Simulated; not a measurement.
# AlH (triplet): PBE, BLYP, r2SCAN over a scan of the distance Al1–H2, cc-pVQZ

How well do these functionals follow the top wave-function level for AlH (triplet) over a scan of the distance Al1–H2?

Program: an electronic-structure code, Gaussian basis. Level of theory: cc-pVQZ, all electrons in the functionals. These are calculated values, not measurements.

Plan: PBE, BLYP, r2SCAN, at 1.289 Å; 1.455 Å; 1.605 Å; 1.763 Å; 1.946 Å; 2.165 Å; 2.567 Å; 3.029 Å; 3.574 Å; 4.227 Å; 5.575 Å.

17 further runs of the same task are left out: 4 for a known fault of the program, 10 that didn't finish, 3 set aside as unsound or not needed.

## (1) What is computed

The geometry derives from a PBE0/def2-TZVP stationary point (not a proven minimum). One bond is set to the value named and the two fragments are kept rigid.

2 atoms, charge 0, spin multiplicity 3.

Atoms are counted from 1 here; the program's logs count them from 0.

Bond lengths: Al1–H2 1.605 Å.

No dispersion term is added.

The geometry shown and the zero of energy belong to the point 1.605 Å. The yardstick, FCI, and other wave-function levels (R restricted, U unrestricted, valence and pair active spaces) come from earlier runs.

## (2) PBE, 1.289 Å

Input file in.yaml:

```yaml
crystal:
  periodic: [false, false, false]
  atoms:
    - {symbol: Al, position_ang: [0.000000, 0.000000, 0.000000]}
    - {symbol: H, position_ang: [0.000000, 0.000000, 1.289000]}
basis:
  gaussian: {orbitals: cc-pVQZ}
magnetization: {spin_polarized: true, initial_magnetization: 2}
hamiltonian: {xc: {name: PBE}}
output: {orbitals: {seedname: orbitals}}
```

Run with:

```console
$ dft run in.yaml --threads 1 --pin off --events-out ev --progress --plain --max-ram 2393MiB
```

Log, cut to the lines that bear on the results:

```text
Functional definition: PBE
  name "PBE"
  cite "Perdew, Burke & Ernzerhof, Phys. Rev. Lett. 77, 3865 (1996) doi:10.1103/PhysRevLett.77.3865"
  parent pbe
[...]
355 factors; their error is unknown
[...]
a density is far from that of the atoms, so the factors are made again for it
528 factors; integrals over basis functions are off by at most 7.5e-4 eV
mean field -6605.46283338 eV, -242.7462817832 hartree, gradient 6.6e-6 eV, S^2 2.001059; 0 other end points of the search recorded, 0 dependent functions left out
reference -6605.46287303 eV, -242.7462832404 hartree; 8, 6 occupied and 81, 83 virtual orbitals, 528 factors
Total energy: -6605.46287303 eV, -242.7462832404 hartree
```

It took 2.1 s on 1 thread of Arm Neoverse V1, shared host.

From the report: ⟨S²⟩ of the determinant 2.001 (pure triplet: 2.00).

## (3) PBE, 1.455 Å

Changes to in.yaml since step 2:

```diff
@@ -4,3 +4,3 @@
     - {symbol: Al, position_ang: [0.000000, 0.000000, 0.000000]}
-    - {symbol: H, position_ang: [0.000000, 0.000000, 1.289000]}
+    - {symbol: H, position_ang: [0.000000, 0.000000, 1.455000]}
 basis:
```

Launched as before.

Log, cut to the lines that bear on the results:

```text
Functional definition: PBE
  name "PBE"
  cite "Perdew, Burke & Ernzerhof, Phys. Rev. Lett. 77, 3865 (1996) doi:10.1103/PhysRevLett.77.3865"
  parent pbe
[...]
355 factors; their error is unknown
[...]
a density is far from that of the atoms, so the factors are made again for it
528 factors; integrals over basis functions are off by at most 1.1e-3 eV
mean field -6606.24209581 eV, -242.7749191491 hartree, gradient 2.6e-5 eV, S^2 2.001468; 0 other end points of the search recorded, 0 dependent functions left out
reference -6606.24213632 eV, -242.7749206381 hartree; 8, 6 occupied and 81, 83 virtual orbitals, 528 factors
Total energy: -6606.24213632 eV, -242.7749206381 hartree
```

Run time: 2 s. Hardware: 1 thread of Arm Neoverse V1, shared host.

From the report: ⟨S²⟩ of the determinant 2.001 (pure triplet: 2.00).

## (4) PBE, 1.605 Å

Changes to in.yaml since step 3:

```diff
@@ -4,3 +4,3 @@
     - {symbol: Al, position_ang: [0.000000, 0.000000, 0.000000]}
-    - {symbol: H, position_ang: [0.000000, 0.000000, 1.455000]}
+    - {symbol: H, position_ang: [0.000000, 0.000000, 1.604550]}
 basis:
```

Launched as before.

Log, cut to the lines that bear on the results:

```text
Functional definition: PBE
  name "PBE"
  cite "Perdew, Burke & Ernzerhof, Phys. Rev. Lett. 77, 3865 (1996) doi:10.1103/PhysRevLett.77.3865"
  parent pbe
[...]
355 factors; their error is unknown
[...]
a density is far from that of the atoms, so the factors are made again for it
524 factors; integrals over basis functions are off by at most 1.2e-3 eV
mean field -6606.41792744 eV, -242.7813808424 hartree, gradient 1.2e-5 eV, S^2 2.002271; 0 other end points of the search recorded, 0 dependent functions left out
reference -6606.41796802 eV, -242.7813823339 hartree; 8, 6 occupied and 81, 83 virtual orbitals, 524 factors
Total energy: -6606.41796802 eV, -242.7813823339 hartree
```

Run time: 2 s. Hardware: 1 thread of Arm Neoverse V1, shared host.

From the report: ⟨S²⟩ of the determinant 2.002 (pure triplet: 2.00).

## (5) PBE, 1.763 Å

Changes to in.yaml since step 4:

```diff
@@ -4,3 +4,3 @@
     - {symbol: Al, position_ang: [0.000000, 0.000000, 0.000000]}
-    - {symbol: H, position_ang: [0.000000, 0.000000, 1.604550]}
+    - {symbol: H, position_ang: [0.000000, 0.000000, 1.763000]}
 basis:
```

Same command.

Log, cut to the lines that bear on the results:

```text
Functional definition: PBE
  name "PBE"
  cite "Perdew, Burke & Ernzerhof, Phys. Rev. Lett. 77, 3865 (1996) doi:10.1103/PhysRevLett.77.3865"
  parent pbe
[...]
355 factors; their error is unknown
[...]
a density is far from that of the atoms, so the factors are made again for it
522 factors; integrals over basis functions are off by at most 1.3e-3 eV
mean field -6606.32776932 eV, -242.7780675926 hartree, gradient 1.5e-5 eV, S^2 2.004008; 0 other end points of the search recorded, 0 dependent functions left out
reference -6606.32780997 eV, -242.7780690866 hartree; 8, 6 occupied and 81, 83 virtual orbitals, 522 factors
Total energy: -6606.32780997 eV, -242.7780690866 hartree
```

Wall time 2.1 s (1 thread of Arm Neoverse V1, shared host).

From the report: ⟨S²⟩ of the determinant 2.004 (pure triplet: 2.00).

From 1.605 Å: +8.7 kJ/mol.

## (6) PBE, 1.946 Å

Changes to in.yaml since step 5:

```diff
@@ -4,3 +4,3 @@
     - {symbol: Al, position_ang: [0.000000, 0.000000, 0.000000]}
-    - {symbol: H, position_ang: [0.000000, 0.000000, 1.763000]}
+    - {symbol: H, position_ang: [0.000000, 0.000000, 1.946000]}
 basis:
```

Launched as before.

Log, cut to the lines that bear on the results:

```text
Functional definition: PBE
  name "PBE"
  cite "Perdew, Burke & Ernzerhof, Phys. Rev. Lett. 77, 3865 (1996) doi:10.1103/PhysRevLett.77.3865"
  parent pbe
[...]
355 factors; their error is unknown
[...]
a density is far from that of the atoms, so the factors are made again for it
517 factors; integrals over basis functions are off by at most 1.4e-3 eV
mean field -6606.07233299 eV, -242.7686804806 hartree, gradient 1.9e-5 eV, S^2 2.007822; 0 other end points of the search recorded, 0 dependent functions left out
reference -6606.07237400 eV, -242.7686819879 hartree; 8, 6 occupied and 81, 83 virtual orbitals, 517 factors
Total energy: -6606.07237400 eV, -242.7686819879 hartree
```

Wall time 2 s (1 thread of Arm Neoverse V1, shared host).

From the report: ⟨S²⟩ of the determinant 2.008 (pure triplet: 2.00).

From 1.605 Å: +33.3 kJ/mol.

## (7) PBE, 2.165 Å

Changes to in.yaml since step 6:

```diff
@@ -4,3 +4,3 @@
     - {symbol: Al, position_ang: [0.000000, 0.000000, 0.000000]}
-    - {symbol: H, position_ang: [0.000000, 0.000000, 1.946000]}
+    - {symbol: H, position_ang: [0.000000, 0.000000, 2.165000]}
 basis:
```

Launched as before.

Log, cut to the lines that bear on the results:

```text
Functional definition: PBE
  name "PBE"
  cite "Perdew, Burke & Ernzerhof, Phys. Rev. Lett. 77, 3865 (1996) doi:10.1103/PhysRevLett.77.3865"
  parent pbe
[...]
355 factors; their error is unknown
[...]
a density is far from that of the atoms, so the factors are made again for it
519 factors; integrals over basis functions are off by at most 1.4e-3 eV
mean field -6605.73552142 eV, -242.7563028840 hartree, gradient 1.8e-5 eV, S^2 2.014268; 0 other end points of the search recorded, 0 dependent functions left out
reference -6605.73556241 eV, -242.7563043903 hartree; 8, 6 occupied and 81, 83 virtual orbitals, 519 factors
Total energy: -6605.73556241 eV, -242.7563043903 hartree
```

It took 2 s on 1 thread of Arm Neoverse V1, shared host.

From the report: ⟨S²⟩ of the determinant 2.014 (pure triplet: 2.00).

From 1.605 Å: +65.8 kJ/mol.

## (8) PBE, 2.567 Å

Changes to in.yaml since step 7:

```diff
@@ -4,3 +4,3 @@
     - {symbol: Al, position_ang: [0.000000, 0.000000, 0.000000]}
-    - {symbol: H, position_ang: [0.000000, 0.000000, 2.165000]}
+    - {symbol: H, position_ang: [0.000000, 0.000000, 2.567000]}
 basis:
```

Launched as before.

Log, cut to the lines that bear on the results:

```text
Functional definition: PBE
  name "PBE"
  cite "Perdew, Burke & Ernzerhof, Phys. Rev. Lett. 77, 3865 (1996) doi:10.1103/PhysRevLett.77.3865"
  parent pbe
[...]
355 factors; their error is unknown
[...]
a density is far from that of the atoms, so the factors are made again for it
518 factors; integrals over basis functions are off by at most 7.9e-4 eV
mean field -6605.32712427 eV, -242.7412945653 hartree, gradient 2.4e-5 eV, S^2 2.015321; 0 other end points of the search recorded, 0 dependent functions left out
reference -6605.32716520 eV, -242.7412960696 hartree; 8, 6 occupied and 81, 83 virtual orbitals, 518 factors
Total energy: -6605.32716520 eV, -242.7412960696 hartree
```

Wall time 3.2 s (1 thread of Arm Neoverse V1, shared host).

From the report: ⟨S²⟩ of the determinant 2.015 (pure triplet: 2.00).

From 1.605 Å: +105.2 kJ/mol.

## (9) PBE, 3.029 Å

Changes to in.yaml since step 8:

```diff
@@ -4,3 +4,3 @@
     - {symbol: Al, position_ang: [0.000000, 0.000000, 0.000000]}
-    - {symbol: H, position_ang: [0.000000, 0.000000, 2.567000]}
+    - {symbol: H, position_ang: [0.000000, 0.000000, 3.029000]}
 basis:
```

The command is unchanged.

Log, cut to the lines that bear on the results:

```text
Functional definition: PBE
  name "PBE"
  cite "Perdew, Burke & Ernzerhof, Phys. Rev. Lett. 77, 3865 (1996) doi:10.1103/PhysRevLett.77.3865"
  parent pbe
[...]
355 factors; their error is unknown
[...]
a density is far from that of the atoms, so the factors are made again for it
513 factors; integrals over basis functions are off by at most 9.1e-4 eV
mean field -6605.17367900 eV, -242.7356555558 hartree, gradient 1.0e-5 eV, S^2 2.007305; 0 other end points of the search recorded, 0 dependent functions left out
reference -6605.17371969 eV, -242.7356570511 hartree; 8, 6 occupied and 81, 83 virtual orbitals, 513 factors
Total energy: -6605.17371969 eV, -242.7356570511 hartree
```

Run time: 3.6 s. Hardware: 1 thread of Arm Neoverse V1, shared host.

From the report: ⟨S²⟩ of the determinant 2.007 (pure triplet: 2.00).

From 1.605 Å: +120.1 kJ/mol.

## (10) PBE, 3.574 Å

Changes to in.yaml since step 9:

```diff
@@ -4,3 +4,3 @@
     - {symbol: Al, position_ang: [0.000000, 0.000000, 0.000000]}
-    - {symbol: H, position_ang: [0.000000, 0.000000, 3.029000]}
+    - {symbol: H, position_ang: [0.000000, 0.000000, 3.574000]}
 basis:
```

The command is unchanged.

Log, cut to the lines that bear on the results:

```text
Functional definition: PBE
  name "PBE"
  cite "Perdew, Burke & Ernzerhof, Phys. Rev. Lett. 77, 3865 (1996) doi:10.1103/PhysRevLett.77.3865"
  parent pbe
[...]
355 factors; their error is unknown
[...]
a density is far from that of the atoms, so the factors are made again for it
513 factors; integrals over basis functions are off by at most 9.9e-4 eV
mean field -6605.12752660 eV, -242.7339594862 hartree, gradient 4.2e-6 eV, S^2 2.005514; 0 other end points of the search recorded, 0 dependent functions left out
reference -6605.12756965 eV, -242.7339610684 hartree; 8, 6 occupied and 81, 83 virtual orbitals, 513 factors
Total energy: -6605.12756965 eV, -242.7339610684 hartree
```

It took 4.2 s on 1 thread of Arm Neoverse V1, shared host.

From the report: ⟨S²⟩ of the determinant 2.006 (pure triplet: 2.00).

From 1.605 Å: +124.5 kJ/mol.

## (11) PBE, 4.227 Å

Changes to in.yaml since step 10:

```diff
@@ -4,3 +4,3 @@
     - {symbol: Al, position_ang: [0.000000, 0.000000, 0.000000]}
-    - {symbol: H, position_ang: [0.000000, 0.000000, 3.574000]}
+    - {symbol: H, position_ang: [0.000000, 0.000000, 4.227000]}
 basis:
```

Launched as before.

Log, cut to the lines that bear on the results:

```text
Functional definition: PBE
  name "PBE"
  cite "Perdew, Burke & Ernzerhof, Phys. Rev. Lett. 77, 3865 (1996) doi:10.1103/PhysRevLett.77.3865"
  parent pbe
[...]
355 factors; their error is unknown
[...]
a density is far from that of the atoms, so the factors are made again for it
514 factors; integrals over basis functions are off by at most 6.9e-4 eV
mean field -6605.11282888 eV, -242.7334193552 hartree, gradient 3.8e-6 eV, S^2 2.005326; 0 other end points of the search recorded, 0 dependent functions left out
reference -6605.11287316 eV, -242.7334209825 hartree; 8, 6 occupied and 81, 83 virtual orbitals, 514 factors
Total energy: -6605.11287316 eV, -242.7334209825 hartree
```

Wall time 5.5 s (1 thread of Arm Neoverse V1, shared host).

From the report: ⟨S²⟩ of the determinant 2.005 (pure triplet: 2.00).

From 1.605 Å: +125.9 kJ/mol.

## (12) PBE, 5.575 Å

Changes to in.yaml since step 11:

```diff
@@ -4,3 +4,3 @@
     - {symbol: Al, position_ang: [0.000000, 0.000000, 0.000000]}
-    - {symbol: H, position_ang: [0.000000, 0.000000, 4.227000]}
+    - {symbol: H, position_ang: [0.000000, 0.000000, 5.575000]}
 basis:
```

The command is unchanged.

Log, cut to the lines that bear on the results:

```text
Functional definition: PBE
  name "PBE"
  cite "Perdew, Burke & Ernzerhof, Phys. Rev. Lett. 77, 3865 (1996) doi:10.1103/PhysRevLett.77.3865"
  parent pbe
[...]
355 factors; their error is unknown
[...]
a density is far from that of the atoms, so the factors are made again for it
515 factors; integrals over basis functions are off by at most 2.5e-4 eV
[...]
mean field -6605.10635492 eV, -242.7331814414 hartree, gradient 2.9e-6 eV, S^2 2.005311; 0 other end points of the search recorded, 0 dependent functions left out
reference -6605.10640346 eV, -242.7331832254 hartree; 8, 6 occupied and 81, 83 virtual orbitals, 515 factors
Total energy: -6605.10640346 eV, -242.7331832254 hartree
```

Wall time 11 s (1 thread of Arm Neoverse V1, shared host).

From the report: ⟨S²⟩ of the determinant 2.005 (pure triplet: 2.00).

From 1.605 Å: +126.5 kJ/mol.

## (13) BLYP, 1.289 Å

Input file in.yaml:

```yaml
crystal:
  periodic: [false, false, false]
  atoms:
    - {symbol: Al, position_ang: [0.000000, 0.000000, 0.000000]}
    - {symbol: H, position_ang: [0.000000, 0.000000, 1.289000]}
basis:
  gaussian: {orbitals: cc-pVQZ}
magnetization: {spin_polarized: true, initial_magnetization: 2}
hamiltonian: {xc: {name: BLYP}}
```

The command is unchanged.

Log, cut to the lines that bear on the results:

```text
Functional definition: BLYP
  name "BLYP"
  cite "Becke, Phys. Rev. A 38, 3098 (1988) doi:10.1103/PhysRevA.38.3098"
  cite "Lee, Yang & Parr, Phys. Rev. B 37, 785 (1988) doi:10.1103/PhysRevB.37.785"
[...]
355 factors; their error is unknown
[...]
a density is far from that of the atoms, so the factors are made again for it
528 factors; integrals over basis functions are off by at most 7.5e-4 eV
mean field -6609.33631502 eV, -242.8886296078 hartree, gradient 1.4e-5 eV, S^2 2.001293; 0 other end points of the search recorded, 0 dependent functions left out
reference -6609.33654829 eV, -242.8886381804 hartree; 8, 6 occupied and 81, 83 virtual orbitals, 528 factors
Total energy: -6609.33654829 eV, -242.8886381804 hartree
```

Wall time 2.1 s (1 thread of Arm Neoverse V1, shared host).

From the report: ⟨S²⟩ of the determinant 2.001 (pure triplet: 2.00).

(Continued in part 2 of 3.)
